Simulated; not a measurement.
MgB$_{2}$ in space group P6/mmm (No. 191; Mg on 1a, B on 2d), DFT-PBE with PAW potentials, all energies at zero smearing, with the estimated change up to a 700 eV cutoff added, with one set of potentials and settings (totals compare only within such a set). Cell of 3 atoms (1 Mg, 2 B): -2236.027 eV.

```csv
element,reference phase,E (eV/atom)
Mg,"P6_3/mmc, 2 atoms in the cell",-1923.8026
B,"R-3m, 12 atoms in the cell",-155.9161
```

Formation energy per atom, worked out: (-2236.027 − 1×(-1923.8026) − 2×(-155.9161))/3 = -0.131 eV/atom (-13 kJ per mol of atoms), at 0 K, without zero-point energy or fitted corrections.

Measured, for comparison: ΔH_f (eV/atom) -0.32 [room temperature; 298 K; as given in Amanda Wang, Ryan Kingsbury, Matthew McDermott et al., Scientific Reports (2021), doi:10.1038/s41598-021-94550-5] against -0.13. The calculation is for a static lattice.

The PBE relaxation kept the symmetry of its start. The references are the lowest solids computed at this level, not always the standard phases.

Potentials: the later of the program's two PAW sets.
